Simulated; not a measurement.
**The cluster Mg2F2+ (doublet): one molecule under many settings**

Aim: run the cluster Mg2F2+ (doublet) under a spread of inputs, and see what each costs and gives.

The runs use an electronic-structure code, Gaussian basis; the settings change from run to run.

1 further run of the same task is left out (set aside as unsound or not needed).

### 1 The molecule

The structure was relaxed beforehand with r2SCAN-D4 in a triple-zeta def2 set.

4 atoms, charge 1, spin multiplicity 2.

Atoms are counted from 1 here; the program's logs count them from 0.

Bond lengths: Mg1–F3 1.891 Å, Mg1–F4 1.891 Å, Mg2–F3 1.891 Å, Mg2–F4 1.891 Å. Angles: F3–Mg1–F4 82.2°, F3–Mg2–F4 82.2°, Mg1–F3–Mg2 97.8°, Mg1–F4–Mg2 97.8°.

### 2 revPBE/def2-SVPD

This run has atoms shaken by 0.03 Å, D4 dispersion.

in.yaml

```yaml
crystal:
  periodic: [false, false, false]
  atoms:
    - {symbol: Mg, position_ang: [0.400298, 1.237814, -0.432047]}
    - {symbol: Mg, position_ang: [-0.476872, -1.263770, 0.531825]}
    - {symbol: F, position_ang: [0.518909, -0.571928, -0.968049]}
    - {symbol: F, position_ang: [-0.578470, 0.537598, 0.932029]}
basis:
  gaussian: {orbitals: def2-SVPD}
total_charge: 1
magnetization: {spin_polarized: true, initial_magnetization: 1}
hamiltonian: {xc: {name: revPBE}, dispersion: d4}
scf: {omitted_lower_state_checks: [starts]}
```

Launch:

```
> dft run in.yaml --threads 4 --pin off --events-out ev --progress --plain --max-ram 3916MiB
```

The log of the run:

```text
Functional definition: revPBE
  name "revPBE"
  cite "Zhang & Yang, Phys. Rev. Lett. 80, 890 (1998) doi:10.1103/PhysRevLett.80.890"
  cite "Perdew, Burke & Ernzerhof, Phys. Rev. Lett. 77, 3865 (1996) doi:10.1103/PhysRevLett.77.3865"
  parameter kappa = 1.245
  parameter beta = 0.06672455060314922
  exchange = pbe_x(kappa = kappa, mu = beta*pi^2/3)
  correlation = pbe_c(beta = beta)
these checks for a lower state are left out or cut short: starts
786 factors; their error is unknown
mean field evaluation 1: about -16285.6119 eV, gradient 8.2e1 eV
mean field evaluation 2: about -15964.2362 eV, gradient 2.3e2 eV
mean field evaluation 4: about -16307.3770 eV, gradient 1.6e1 eV
mean field evaluation 8: about -16308.3007 eV, gradient 1.9e-1 eV
mean field evaluation 16: about -16308.2606 eV, gradient 2.6e-4 eV
mean field -16308.26059379 eV, -599.3175226859 hartree, gradient 9.0e-6 eV, S^2 0.750461; 0 other end points of the search recorded, 0 dependent functions left out
reference -16308.26066818 eV, -599.3175254194 hartree; 21, 20 occupied and 67, 68 virtual orbitals, 786 factors
Total energy: -16308.40659207 eV, -599.3228880234 hartree
Checks for a lower state left out: starts
```

Run time: 2.7 s. Hardware: 4 threads of Intel Xeon at 2.50GHz, shared host.

⟨S²⟩ 0.750.

### 3 CAM-B3LYP/def2-TZVP

Options: charge 0, multiplicity 1.

in.yaml

```yaml
crystal:
  periodic: [false, false, false]
  atoms:
    - {symbol: Mg, position_ang: [0.441594, 1.255634, -0.510928]}
    - {symbol: Mg, position_ang: [-0.441662, -1.255587, 0.510840]}
    - {symbol: F, position_ang: [0.565217, -0.582003, -0.941658]}
    - {symbol: F, position_ang: [-0.565150, 0.581946, 0.941746]}
basis:
  gaussian: {orbitals: def2-TZVP}
hamiltonian: {xc: {name: CAM-B3LYP}}
scf: {omitted_lower_state_checks: [starts]}
output: {forces: true}
```

The command is unchanged.

The log of the run (excerpt; [...] marks lines left out):

```text
Functional definition: CAM-B3LYP
  name "CAM-B3LYP"
  cite "Yanai, Tew & Handy, Chem. Phys. Lett. 393, 51 (2004) doi:10.1016/j.cplett.2004.06.011"
  cite "Iikura, Tsuneda, Yanai & Hirao, J. Chem. Phys. 115, 3540 (2001) doi:10.1063/1.1383587"
  cite "Becke, Phys. Rev. A 38, 3098 (1988) doi:10.1103/PhysRevA.38.3098"
  cite "Lee, Yang & Parr, Phys. Rev. B 37, 785 (1988) doi:10.1103/PhysRevB.37.785"
  cite "Vosko, Wilk & Nusair, Can. J. Phys. 58, 1200 (1980) doi:10.1139/p80-159"
[...]
  # Exact exchange under (alpha + beta erf(omega r))/r, Becke's under what is left of 1/r.
[...]
888 factors; their error is unknown
240 factors; integrals over basis functions are off by at most 1.7e-5 eV
[...]
mean field -16327.40718916 eV, -600.0211470876 hartree, gradient 7.2e-6 eV, S^2 0.000000; 0 other end points of the search recorded, 0 dependent functions left out
[...]
reference -16327.40728288 eV, -600.0211505317 hartree; 21, 21 occupied and 105, 105 virtual orbitals, 888 factors
Total energy: -16327.40728288 eV, -600.0211505317 hartree
Atom 0 at     0.441594     1.255634    -0.510928 Å, force     0.005589     0.015719    -0.006440 eV/Å
Atom 1 at    -0.441662    -1.255587     0.510840 Å, force    -0.005864    -0.016260     0.006885 eV/Å
Atom 2 at     0.565217    -0.582003    -0.941658 Å, force     0.187289    -0.192214    -0.312022 eV/Å
Atom 3 at    -0.565150     0.581946     0.941746 Å, force    -0.187014     0.192755     0.311577 eV/Å
Dipole moment:    -0.000028    -0.000118     0.000040 e Å
Checks for a lower state left out: starts
```

It took 3.2 s on 4 threads of Intel Xeon at 2.50GHz, shared host.

Largest force 0.412 eV/Å, dipole 0.00 D.

### 4 B2GP-PLYP/6-31G

Edit in.yaml of step 3 so:

```diff
@@ -8,4 +8,6 @@
 basis:
-  gaussian: {orbitals: def2-TZVP}
-hamiltonian: {xc: {name: CAM-B3LYP}}
+  gaussian: {orbitals: 6-31G}
+total_charge: 1
+magnetization: {spin_polarized: true, initial_magnetization: 1}
+hamiltonian: {xc: {name: B2GP-PLYP}}
 scf: {omitted_lower_state_checks: [starts]}
```

The command is unchanged.

The log of the run (excerpt; [...] marks lines left out):

```text
Functional definition: B2GP-PLYP
  name "B2GP-PLYP"
  cite "Karton, Tarnopolsky, Lamère, Schatz & Martin, J. Phys. Chem. A 112, 12868 (2008) doi:10.1021/jp801805p"
  cite "Becke, Phys. Rev. A 38, 3098 (1988) doi:10.1103/PhysRevA.38.3098"
  cite "Lee, Yang & Parr, Phys. Rev. B 37, 785 (1988) doi:10.1103/PhysRevB.37.785"
[...]
432 factors; integrals over basis functions are off by at most 1.5e-4 eV
[...]
mean field -16300.52028506 eV, -599.0330715866 hartree, gradient 1.4e-6 eV, S^2 0.751784; 0 other end points of the search recorded, 0 dependent functions left out
4 core orbitals not correlated: weight in the atoms' cores, before any rotation towards them, 1.000 or more for the frozen orbitals, at most 0.000 for the correlated occupied ones
reference -16300.52038925 eV, -599.0330754155 hartree; 17, 16 occupied and 23, 24 virtual orbitals, 432 factors
second order -8.85722491 eV of doubles, -0.00000000 eV of singles
[...]
Total energy: -16303.70899022 eV, -599.1502543397 hartree
Atom 0 at     0.441594     1.255634    -0.510928 Å, force     0.180662     0.513179    -0.208829 eV/Å
Atom 1 at    -0.441662    -1.255587     0.510840 Å, force    -0.180785    -0.513733     0.209396 eV/Å
Atom 2 at     0.565217    -0.582003    -0.941658 Å, force     0.023323    -0.023390    -0.039005 eV/Å
Atom 3 at    -0.565150     0.581946     0.941746 Å, force    -0.023201     0.023944     0.038438 eV/Å
Dipole moment:    -0.000169    -0.000251     0.000029 e Å
Checks for a lower state left out: starts
```

It took 4.1 s on 4 threads of Intel Xeon at 2.50GHz, shared host.

Largest force 0.583 eV/Å, ⟨S²⟩ 0.752.

### 5 wB97X-V/def2-mTZVP

Set apart from the defaults: charge 0, multiplicity 1.

Edit in.yaml of step 4 so:

```diff
@@ -8,6 +8,4 @@
 basis:
-  gaussian: {orbitals: 6-31G}
-total_charge: 1
-magnetization: {spin_polarized: true, initial_magnetization: 1}
-hamiltonian: {xc: {name: B2GP-PLYP}}
+  gaussian: {orbitals: def2-mTZVP}
+hamiltonian: {xc: {name: wB97X-V}}
 scf: {omitted_lower_state_checks: [starts]}
```

The command is unchanged.

The log of the run (excerpt; [...] marks lines left out):

```text
Functional definition: wB97X-V
  name "wB97X-V"
  cite "Mardirossian & Head-Gordon, Phys. Chem. Chem. Phys. 16, 9904 (2014) doi:10.1039/C3CP54374A"
  cite "Becke, J. Chem. Phys. 107, 8554 (1997) doi:10.1063/1.475007"
  cite "Vydrov & Van Voorhis, J. Chem. Phys. 133, 244103 (2010) doi:10.1063/1.3521275"
[...]
      + integral(e_c_pw_opposite_spin*poly(b97_u_opposite, cos0, cos1)) + vv10(b, c)
[...]
585 factors; integrals over basis functions are off by at most 5.5e-4 eV
154 factors; integrals over basis functions are off by at most 4.8e-5 eV
[...]
mean field -16323.49985641 eV, -599.8775552575 hartree, gradient 1.7e-5 eV, S^2 0.000000; 0 other end points of the search recorded, 0 dependent functions left out
[...]
reference -16323.49985471 eV, -599.8775551950 hartree; 21, 21 occupied and 45, 45 virtual orbitals, 585 factors
Total energy: -16323.49985471 eV, -599.8775551950 hartree
Atom 0 at     0.441594     1.255634    -0.510928 Å, force     0.100197     0.284733    -0.115922 eV/Å
Atom 1 at    -0.441662    -1.255587     0.510840 Å, force    -0.100507    -0.285254     0.116339 eV/Å
Atom 2 at     0.565217    -0.582003    -0.941658 Å, force     0.341298    -0.350767    -0.568584 eV/Å
Atom 3 at    -0.565150     0.581946     0.941746 Å, force    -0.340988     0.351289     0.568167 eV/Å
Dipole moment:    -0.000099    -0.000158     0.000017 e Å
Checks for a lower state left out: starts
```

Run time: 5.5 s. Hardware: 4 threads of Intel Xeon at 2.50GHz, shared host.

Largest force 0.750 eV/Å, dipole 0.00 D.

### 6 The runs in one table

```
              level  charge  multiplicity  geometry  functions  energy (eV)   time
   revPBE/def2-SVPD       1             2    shaken         88   -16308.407  2.7 s
CAM-B3LYP/def2-TZVP       0             1   relaxed        126   -16327.407  3.2 s
    B2GP-PLYP/6-31G       1             2   relaxed         44   -16303.709  4.1 s
 wB97X-V/def2-mTZVP       0             1   relaxed         66   -16323.500  5.5 s
```

### 7 Results

| quantity | value |
| --- | --- |
| runs | 4 |
| quickest | revPBE/def2-SVPD, 2.7 s |
| slowest | wB97X-V/def2-mTZVP, 5.5 s |

The runs differ in state or geometry as well as level, so their energies can't be set against each other. wB97X-V/def2-mTZVP took 2 times as long as revPBE/def2-SVPD. The jobs differ in tasks and options as well as level. At the r2SCAN-D4/def2-TZVP geometry and in the same state, runs without warnings or point charges leave forces up to 0.58 eV/Å (B2GP-PLYP/6-31G).
